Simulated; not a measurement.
**NH2S (doublet): correlated methods under varied settings at a displaced geometry (v1)**

Aim: run NH2S (doublet) at one geometry under a spread of methods and options, and see what each costs and gives.

Program: an electronic-structure code, Gaussian basis. Level of theory: the settings change from run to run. These are calculated values, not measurements.

17 further runs of the same task are left out: 6 that didn't finish, 11 set aside as unsound or not needed.

## (1) The system

The geometry is a PBE0/def2-TZVP stationary point (not a proven minimum) with its atoms shifted at random (size 0.040 Å).

4 atoms, charge 0, spin multiplicity 2.

Atoms are counted from 1 here; the program's logs count them from 0.

Bond lengths: N1–S2 1.633 Å, N1–H3 1.043 Å, S2–H4 1.357 Å. Angles: S2–N1–H3 101.8°, N1–S2–H4 98.6°.

Geometry (Å):

```xyz
4
H2NS
N     0.0007   -0.1775    1.1088
S    -0.0001    0.0903   -0.5021
H     0.0479    0.7938    1.4865
H    -0.0549   -1.1989   -0.9216
```

## (2) CCSDT(Q)/B/STO-3G

in.yaml reads:

```yaml
crystal:
  periodic: [false, false, false]
  atoms:
    - {symbol: N, position_ang: [0.000734, -0.177546, 1.108768]}
    - {symbol: S, position_ang: [-0.000099, 0.090288, -0.502094]}
    - {symbol: H, position_ang: [0.047865, 0.793835, 1.486527]}
    - {symbol: H, position_ang: [-0.054912, -1.198871, -0.921561]}
basis:
  gaussian: {orbitals: STO-3G}
magnetization: {spin_polarized: false, initial_magnetization: 1}
hamiltonian: {xc: {name: PBE0}}
correlation: {method: ccsdt_q_b, electrons: valence}
accuracy: high
```

Started as:

```
dft run in.yaml --threads 1 --pin off --events-out ev --progress --plain --max-ram 2393MiB
```

What it wrote:

```text
Functional definition: PBE0
  name "PBE0"
  cite "Adamo & Barone, J. Chem. Phys. 110, 6158 (1999) doi:10.1063/1.478522"
  cite "Perdew, Burke & Ernzerhof, Phys. Rev. Lett. 77, 3865 (1996) doi:10.1103/PhysRevLett.77.3865"
  parent pbe
  parameter a = 0.25
  parameter kappa = 0.804
  parameter beta = 0.06672455060314922
  exchange = (1 - a)*pbe_x(kappa = kappa, mu = beta*pi^2/3) + a*exact_x
  correlation = pbe_c(beta = beta)
268 factors; integrals over basis functions are off by at most 1.4e-8 eV
mean field evaluation 1: about -12207.9190 eV, gradient 2.4e1 eV
mean field evaluation 2: about -12207.9153 eV, gradient 2.4e1 eV
mean field evaluation 4: about -12210.7023 eV, gradient 3.1e0 eV
mean field evaluation 8: about -12210.7489 eV, gradient 2.1e-1 eV
mean field evaluation 16: about -12210.7491 eV, gradient 1.6e-6 eV
mean field -12210.74913148 eV, -448.7367538388 hartree, gradient 6.0e-9 eV, S^2 0.750000; 0 other end points of the search recorded, 0 dependent functions left out
mean field evaluation 32: about -12187.9141 eV, gradient 2.0e1 eV
6 core orbitals not correlated: weight in the atoms' cores, before any rotation towards them, 1.000 or more for the frozen orbitals, at most 0.000 for the correlated occupied ones
reference -12190.72340809 eV, -448.0008220782 hartree; 7, 6 occupied and 3, 4 virtual orbitals, 268 factors
second order -1.93426546 eV of doubles, -0.14301436 eV of singles
cycle   1  -2.42835850 eV  change   -3.5e-1 eV  update   5.3e-2
cycle   2  -2.62816411 eV  change   -2.0e-1 eV  update   2.1e-2
cycle   3  -2.66562665 eV  change   -3.7e-2 eV  update   7.5e-3
cycle   4  -2.67100830 eV  change   -5.4e-3 eV  update   3.1e-3
cycle   5  -2.67231832 eV  change   -1.3e-3 eV  update   1.5e-3
cycle   6  -2.67226405 eV  change    5.4e-5 eV  update   5.6e-4
cycle   7  -2.67235370 eV  change   -9.0e-5 eV  update   2.3e-4
cycle   8  -2.67238423 eV  change   -3.1e-5 eV  update   9.5e-5
cycle   9  -2.67238347 eV  change    7.6e-7 eV  update   4.4e-5
cycle  10  -2.67238269 eV  change    7.8e-7 eV  update   1.6e-5
cycle  11  -2.67238550 eV  change   -2.8e-6 eV  update   6.5e-6
cycle  12  -2.67238402 eV  change    1.5e-6 eV  update   2.7e-6
cycle  13  -2.67238415 eV  change   -1.3e-7 eV  update   1.2e-6
cycle  14  -2.67238364 eV  change    5.1e-7 eV  update   4.4e-7
cycle  15  -2.67238367 eV  change   -2.9e-8 eV  update   2.1e-7
cycle  16  -2.67238367 eV  change    6.4e-9 eV  update   9.1e-8
cycle  17  -2.67238372 eV  change   -5.1e-8 eV  update   4.3e-8
cycle  18  -2.67238376 eV  change   -4.5e-8 eV  update   2.3e-8
cycle  19  -2.67238376 eV  change    7.4e-9 eV  update   1.5e-8
cycle  20  -2.67238364 eV  change    1.2e-7 eV  update   5.3e-8
cycle  21  -2.67238363 eV  change    9.8e-9 eV  update   2.2e-8
cycle  22  -2.67238363 eV  change    3.0e-9 eV  update   8.2e-9
cycle  23  -2.67238363 eV  change   -4.2e-9 eV  update   3.4e-9
cycle  24  -2.67238363 eV  change  -6.3e-10 eV  update   1.3e-9
perturbative correction -0.00258101 eV, -0.0000948502 hartree
Total energy: -12193.39837273 eV, -448.0991252155 hartree
```

Run time: 0.75 s. Hardware: 1 thread of AMD EPYC 9R45, shared host.

From the report: correlation -2.6750 eV; T1 0.016; largest double amplitude 0.08. The orbitals are Kohn-Sham ones, so correlation energy and T1 don't compare with those on Hartree-Fock orbitals.

## (3) CCSDT on ROHF/6-31G

in.yaml, as its differences from that of step 2:

```diff
@@ -8,6 +8,5 @@
 basis:
-  gaussian: {orbitals: STO-3G}
+  gaussian: {orbitals: 6-31G}
 magnetization: {spin_polarized: false, initial_magnetization: 1}
-hamiltonian: {xc: {name: PBE0}}
-correlation: {method: ccsdt_q_b, electrons: valence}
-accuracy: high
+correlation: {method: ccsdt, electrons: valence}
+scf: {lower_state_search: off}
```

Launched as before.

What it wrote:

```text
Functional definition: HF
  name "HF"
  cite "Fock, Z. Phys. 61, 126 (1930) doi:10.1007/BF01340294"
  parent pbe
  exchange = exact_x
  correlation = 0
these checks for a lower state are left out or cut short: stability, starts, cluster_reference, orbital_swaps, neighbouring_geometries, increment
577 factors; integrals over basis functions are off by at most 5.5e-8 eV
mean field evaluation 1: about -12324.0189 eV, gradient 2.1e1 eV
mean field evaluation 2: about -12324.0220 eV, gradient 2.1e1 eV
mean field evaluation 4: about -12325.8245 eV, gradient 2.5e0 eV
mean field evaluation 8: about -12326.0264 eV, gradient 1.6e-1 eV
mean field -12326.02661475 eV, -452.9731232113 hartree, gradient 2.9e-6 eV, S^2 0.750000; 0 other end points of the search recorded, 0 dependent functions left out
6 core orbitals not correlated: weight in the atoms' cores, before any rotation towards them, 1.000 or more for the frozen orbitals, at most 0.000 for the correlated occupied ones
reference -12326.02661475 eV, -452.9731232113 hartree; 7, 6 occupied and 13, 14 virtual orbitals, 577 factors
second order -3.96890303 eV of doubles, -0.05217185 eV of singles
cycle   1  -4.34798795 eV  change   -3.3e-1 eV  update   8.4e-2
cycle   2  -4.64326003 eV  change   -3.0e-1 eV  update   3.5e-2
cycle   3  -4.78344122 eV  change   -1.4e-1 eV  update   2.6e-2
cycle   4  -4.78715767 eV  change   -3.7e-3 eV  update   1.1e-2
cycle   5  -4.78692041 eV  change    2.4e-4 eV  update   4.1e-3
cycle   6  -4.78819163 eV  change   -1.3e-3 eV  update   1.4e-3
cycle   7  -4.78785746 eV  change    3.3e-4 eV  update   5.5e-4
cycle   8  -4.78781720 eV  change    4.0e-5 eV  update   2.8e-4
cycle   9  -4.78792163 eV  change   -1.0e-4 eV  update   1.3e-4
cycle  10  -4.78782838 eV  change    9.3e-5 eV  update   6.0e-5
cycle  11  -4.78786682 eV  change   -3.8e-5 eV  update   3.0e-5
cycle  12  -4.78787319 eV  change   -6.4e-6 eV  update   1.6e-5
cycle  13  -4.78787313 eV  change    6.6e-8 eV  update   6.7e-6
cycle  14  -4.78787274 eV  change    3.9e-7 eV  update   3.2e-6
cycle  15  -4.78787107 eV  change    1.7e-6 eV  update   1.5e-6
cycle  16  -4.78787068 eV  change    4.0e-7 eV  update   6.6e-7
Total energy: -12330.81448543 eV, -453.1490742133 hartree
Checks for a lower state left out: stability, starts, cluster_reference, orbital_swaps, neighbouring_geometries, increment
```

It took 0.84 s on 1 thread of AMD EPYC 9R45, shared host.

From the report: correlation -4.7879 eV; T1 0.031; largest double amplitude 0.04.

## (4) MP2 on UHF/6-31++G**

in.yaml, as its differences from that of step 3:

```diff
@@ -8,5 +8,6 @@
 basis:
-  gaussian: {orbitals: 6-31G}
-magnetization: {spin_polarized: false, initial_magnetization: 1}
-correlation: {method: ccsdt, electrons: valence}
-scf: {lower_state_search: off}
+  gaussian: {orbitals: "6-31++G**"}
+magnetization: {spin_polarized: true, initial_magnetization: 1}
+correlation: {method: mp2, electrons: valence}
+accuracy: high
+output: {forces: true}
```

Launched as before.

What it wrote:

```text
Functional definition: HF
  name "HF"
  cite "Fock, Z. Phys. 61, 126 (1930) doi:10.1007/BF01340294"
  parent pbe
  exchange = exact_x
  correlation = 0
1073 factors; integrals over basis functions are off by at most 3.8e-9 eV
mean field evaluation 1: about -12326.1188 eV, gradient 2.1e1 eV
mean field evaluation 2: about -12326.1513 eV, gradient 2.1e1 eV
mean field evaluation 4: about -12328.4525 eV, gradient 2.7e0 eV
mean field evaluation 8: about -12328.7294 eV, gradient 3.3e-1 eV
mean field evaluation 16: about -12328.7330 eV, gradient 1.9e-8 eV
mean field -12328.73295179 eV, -453.0725792629 hartree, gradient 2.0e-8 eV, S^2 0.767166; 1 other end points of the search recorded, 0 dependent functions left out
6 core orbitals not correlated: weight in the atoms' cores, before any rotation towards them, 1.000 or more for the frozen orbitals, at most 0.000 for the correlated occupied ones
reference -12328.73295179 eV, -453.0725792629 hartree; 7, 6 occupied and 41, 42 virtual orbitals, 1073 factors
second order -7.53955630 eV of doubles, -0.00000000 eV of singles
the calculation of the forces begins
Total energy: -12336.27250809 eV, -453.3496528465 hartree
Atom 0 at     0.000734    -0.177546     1.108768 Å, force     0.046153     0.788272     0.525909 eV/Å
Atom 1 at    -0.000099     0.090288    -0.502094 Å, force    -0.025231    -0.562681    -0.793656 eV/Å
Atom 2 at     0.047865     0.793835     1.486527 Å, force    -0.041104    -0.781487    -0.015777 eV/Å
Atom 3 at    -0.054912    -1.198871    -0.921561 Å, force     0.020182     0.555896     0.283524 eV/Å
Dipole moment:     0.005988     0.162328    -0.262365 e Å
```

It took 0.9 s on 1 thread of AMD EPYC 9R45, shared host.

From the report: ⟨S²⟩ of the determinant 0.767 (pure doublet: 0.75).

## (5) BCCD on ROHF/cc-pVDZ

in.yaml, as its differences from that of step 4:

```diff
@@ -8,5 +8,5 @@
 basis:
-  gaussian: {orbitals: "6-31++G**"}
-magnetization: {spin_polarized: true, initial_magnetization: 1}
-correlation: {method: mp2, electrons: valence}
+  gaussian: {orbitals: cc-pVDZ}
+magnetization: {spin_polarized: false, initial_magnetization: 1}
+correlation: {method: bccd, electrons: all}
 accuracy: high
```

The command is unchanged.

What it wrote:

```text
Functional definition: HF
  name "HF"
  cite "Fock, Z. Phys. 61, 126 (1930) doi:10.1007/BF01340294"
  parent pbe
  exchange = exact_x
  correlation = 0
907 factors; integrals over basis functions are off by at most 3.8e-9 eV
mean field evaluation 1: about -12327.0721 eV, gradient 2.3e1 eV
mean field evaluation 2: about -12327.1185 eV, gradient 2.3e1 eV
mean field evaluation 4: about -12328.8501 eV, gradient 2.5e0 eV
mean field evaluation 8: about -12329.0617 eV, gradient 2.8e-1 eV
mean field evaluation 16: about -12329.0624 eV, gradient 2.3e-8 eV
mean field evaluation 32: about -12325.8434 eV, gradient 3.7e0 eV
mean field evaluation 64: about -12323.0778 eV, gradient 1.4e-2 eV
mean field -12329.06236944 eV, -453.0846851382 hartree, gradient 2.3e-8 eV, S^2 0.750000; 2 other end points of the search recorded, 0 dependent functions left out
mean field evaluation 96: about -12328.9906 eV, gradient 2.6e0 eV
determinant -12329.06236944 eV, -453.0846851382 hartree, with singles and doubles -12337.90231480 eV, -453.4095471382 hartree
determinant -12326.11314221 eV, -452.9763030365 hartree, with singles and doubles -12334.73522927 eV, -453.2931588919 hartree
reference -12329.06236944 eV, -453.0846851382 hartree; 13, 12 occupied and 29, 30 virtual orbitals, 907 factors
second order -7.90873067 eV of doubles, -0.10549194 eV of singles
cycle   1  -8.82146683 eV  change    1.8e-2 eV  update   1.4e-2
cycle   2  -8.82493584 eV  change   -3.5e-3 eV  update   4.9e-3
cycle   3  -8.82354873 eV  change    1.4e-3 eV  update   2.5e-3
cycle   4  -8.82077000 eV  change    2.8e-3 eV  update   1.5e-3
cycle   5  -8.82123370 eV  change   -4.6e-4 eV  update   7.0e-4
cycle   6  -8.82108544 eV  change    1.5e-4 eV  update   2.4e-4
cycle   7  -8.82110517 eV  change   -2.0e-5 eV  update   6.4e-5
cycle   8  -8.82110919 eV  change   -4.0e-6 eV  update   2.2e-5
cycle   9  -8.82111251 eV  change   -3.3e-6 eV  update   7.8e-6
cycle  10  -8.82111172 eV  change    7.9e-7 eV  update   2.9e-6
cycle  11  -8.82111240 eV  change   -6.8e-7 eV  update   1.4e-6
cycle  12  -8.82111198 eV  change    4.2e-7 eV  update   7.0e-7
cycle  13  -8.82111211 eV  change   -1.3e-7 eV  update   3.6e-7
cycle  14  -8.82111209 eV  change    2.1e-8 eV  update   2.2e-7
cycle  15  -8.82111213 eV  change   -3.2e-8 eV  update   1.3e-7
cycle  16  -8.82111213 eV  change   -5.9e-9 eV  update   8.0e-8
cycle  17  -8.82111213 eV  change    5.7e-9 eV  update   4.9e-8
cycle  18  -8.82111216 eV  change   -2.9e-8 eV  update   3.0e-8
cycle  19  -8.82111188 eV  change    2.7e-7 eV  update   9.6e-8
cycle  20  -8.82111190 eV  change   -1.8e-8 eV  update   3.1e-8
cycle  21  -8.82111189 eV  change    1.1e-8 eV  update   1.4e-8
cycle  22  -8.82111189 eV  change   7.7e-10 eV  update   6.3e-9
cycle  23  -8.82111188 eV  change    2.3e-9 eV  update   2.7e-9
the calculation of the forces begins
Total energy: -12337.88348132 eV, -453.4088550207 hartree
Atom 0 at     0.000734    -0.177546     1.108768 Å, force     0.023071     0.129728     1.415298 eV/Å
Atom 1 at    -0.000099     0.090288    -0.502094 Å, force     0.001755     0.232049    -1.511939 eV/Å
Atom 2 at     0.047865     0.793835     1.486527 Å, force    -0.021901    -0.367350    -0.010153 eV/Å
Atom 3 at    -0.054912    -1.198871    -0.921561 Å, force    -0.002925     0.005572     0.106794 eV/Å
Dipole moment:     0.004994     0.127975    -0.199741 e Å
```

It took 9.5 s on 1 thread of AMD EPYC 9R45, shared host; peak memory 0.41 GiB.

From the report: correlation -8.8211 eV; largest double amplitude 0.04.

## (6) CISD/cc-pVDZ

in.yaml, as its differences from that of step 5:

```diff
@@ -10,4 +10,2 @@
 magnetization: {spin_polarized: false, initial_magnetization: 1}
-correlation: {method: bccd, electrons: all}
-accuracy: high
-output: {forces: true}
+correlation: {active_space: {ras: {orbitals: [12, 1, 29], electrons: 25, max_holes: 2, max_particles: 2}, fixed_orbitals: true}}
```

Same command.

What it wrote:

```text
Functional definition: HF
  name "HF"
  cite "Fock, Z. Phys. 61, 126 (1930) doi:10.1007/BF01340294"
  parent pbe
  exchange = exact_x
  correlation = 0
418 factors; integrals over basis functions are off by at most 1.4e-3 eV
mean field evaluation 1: about -12327.0728 eV, gradient 2.3e1 eV
mean field evaluation 2: about -12327.1184 eV, gradient 2.3e1 eV
mean field evaluation 4: about -12328.8497 eV, gradient 2.5e0 eV
mean field evaluation 8: about -12329.0616 eV, gradient 2.8e-1 eV
mean field evaluation 16: about -12326.1439 eV, gradient 1.0e1 eV
mean field -12329.06226344 eV, -453.0846812428 hartree, gradient 2.0e-6 eV, S^2 0.750000; 1 other end points of the search recorded, 0 dependent functions left out
reference -12329.06226344 eV, -453.0846812428 hartree; 13, 12 occupied and 29, 30 virtual orbitals, 418 factors
state -12337.12084020 eV, -453.3808284764 hartree
Total energy: -12337.12084020 eV, -453.3808284764 hartree
```

Run time: 20 s. Hardware: 1 thread of AMD EPYC 9R45, shared host.

From the report: 310,806 determinants.

## (7) The runs in one table

| level | correlated | functions | energy (eV) | time |
| --- | --- | --- | --- | --- |
| CCSDT(Q)/B/STO-3G (on PBE0 orbitals) | valence | 16 | -12193.3984 | 0.75 s |
| CCSDT on ROHF/6-31G | valence | 26 | -12330.8145 | 0.84 s |
| MP2 on UHF/6-31++G** | valence | 54 | -12336.2725 | 0.9 s |
| BCCD on ROHF/cc-pVDZ | all | 42 | -12337.8835 | 9.5 s |
| CISD/cc-pVDZ | all | 42 | -12337.1208 | 20 s |

## (8) What came out

| quantity | value |
| --- | --- |
| runs | 5 |
| quickest | CCSDT(Q)/B/STO-3G (on PBE0 orbitals), 0.75 s |
| slowest | CISD/cc-pVDZ, 20 s |

Total energies in different bases, with other cores or another treatment of relativity can't be set against each other. CISD/cc-pVDZ took 26 times as long as CCSDT(Q)/B/STO-3G (on PBE0 orbitals); the jobs differ in more than the method.
